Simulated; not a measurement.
**Property card for AlNi**

AlNi:
```cif
data_AlNi
_chemical_formula_sum 'Al1 Ni1'
_space_group_name_H-M_alt 'Pm-3m'
_space_group_IT_number 221
_space_group_name_Hall '-P 4 2 3'
_cell_length_a 2.89321
_cell_length_b 2.89321
_cell_length_c 2.89321
_cell_angle_alpha 90.000
_cell_angle_beta 90.000
_cell_angle_gamma 90.000
loop_
_atom_site_label
_atom_site_type_symbol
_atom_site_symmetry_multiplicity
_atom_site_Wyckoff_symbol
_atom_site_fract_x
_atom_site_fract_y
_atom_site_fract_z
_atom_site_occupancy
Al1 Al 1 b 0.50000 0.50000 0.50000 1
Ni1 Ni 1 a 0.00000 0.00000 0.00000 1
```

Space group Pm-3m (No. 221), CsCl type; conventional cell a = b = c = 2.893 Å, α = β = γ = 90.00°.

Method: PBE in a plane-wave PAW code. The cell and atoms are relaxed at this level. Other levels are named where they apply.

### Cell and energy

```
Item                                                           Value
-----------------------------------------------------  -------------
Volume per atom                                             12.11 Å³
Density                                                   5.87 g/cm³
Formation energy from the elements (no fitted shifts)  -0.65 eV/atom
```

### Electronic structure

```
Item                                                                         Value
------------------------------------  --------------------------------------------
Electronic character                                             metallic (no gap)
Density of states at the Fermi level  0.43 states/eV per atom (mean over ±0.08 eV)
```

### Mechanics

```
Quantity                                                                       Value
--------------------------------------------  --------------------------------------
Bulk modulus (Birch–Murnaghan fit)                                           159 GPa
Pressure derivative B′                                                           4.3
Elastic constants (relaxed ions, GPa)                C11 = 205, C12 = 136, C44 = 117
Mechanical stability                          stable (all eigenvalues of C positive)
Hill bulk and shear moduli                                          159 and 71.7 GPa
Young's modulus                                                              187 GPa
Poisson's ratio                                                                 0.30
Debye temperature from the elastic constants                                   506 K
```

### Phonons

```
Property                                               Result
-------------------------------  ----------------------------
Highest zone-centre frequency                       289 cm^-1
Zone-centre stability                  no imaginary mode at Γ
Dynamical stability on the path  stable (no imaginary branch)
Zero-point energy                               41.6 meV/atom
Vibrational entropy at 300 K          26.7 J/(K·mol of atoms)
```

### Charges

```
Property                      Value
-------------  --------------------
Bader charges  Al +1.67, Ni -1.67 e
```

Measured values beside these (the calculation is for a static lattice, so differences also hold thermal and zero-point effects unless the basis says static lattice):

| quantity | measured | PBE | basis and source |
|---|---|---|---|
| a (Å) | 2.882 | 2.893 | static lattice; 0 K; as given in H. Levämäki, M. P. J. Punkkinen, K. Kokko et al., Physical Review B (2014), arXiv:1402.3671 |
| B₀ (GPa) | 156 | 159 | room temperature; as given in arXiv:1910.09660 |
| ΔH_f (eV/atom) | -0.64 | -0.65 | room temperature; 298 K; as given in Amanda Wang, Ryan Kingsbury, Matthew McDermott et al., Scientific Reports (2021), doi:10.1038/s41598-021-94550-5 |

Symmetry was held in the PBE relaxation. The run is not spin-polarised. As this level gives no gap, shear constants depend on the k-mesh and smearing (Fermi–Dirac, 0.1 eV here). As this level gives no gap, phonon frequencies hold no LO–TO term and depend on the k-mesh and smearing (Fermi–Dirac, 0.1 eV here). The references are the lowest solids computed at this level, not always the standard phases.

Potentials: the later of the program's two PAW sets.
